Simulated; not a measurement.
Chalcopyrite AgGaSe2, treated with HSE06 (plane waves, PAW).

Settings: plane-wave cutoff 460 eV, 6×6×6 k mesh, Fermi–Dirac smearing 0.01 eV, no spin polarisation, scalar-relativistic PAW data made under PBE.

Cell (measured lattice):

Space group I-42d (No. 122); a = 5.9921 Å, b = 5.9921 Å, c = 10.8830 Å, α = 90.00°, β = 90.00°, γ = 90.00°

```tsv
atom	site	symmetry	x	y	z
Ga	4b	-4..	0.0000	0.0000	0.5000
Ag	4a	-4..	0.0000	0.0000	0.0000
Se	8d	.2.	0.2883	0.2500	0.1250
```
(The calculation used a cell of 8 atoms; values per cell refer to that cell.)

Question: Predict the band gap.

Answer: 
- band gap: 1.58 eV (on the SCF k mesh)

Measured, for comparison: band gap 1.83 eV (temperature not stated, not corrected to a static lattice, direct or pseudo-direct at Γ; as tabulated in Ghosh et al. (2024), arXiv:2401.16805).

Note: cell and atoms aren't relaxed at this level (largest force component 0.33 eV/Å, pressure 2.0 GPa).

Spin–orbit coupling is not included.

The computed numbers hold no vibrational or temperature effects.
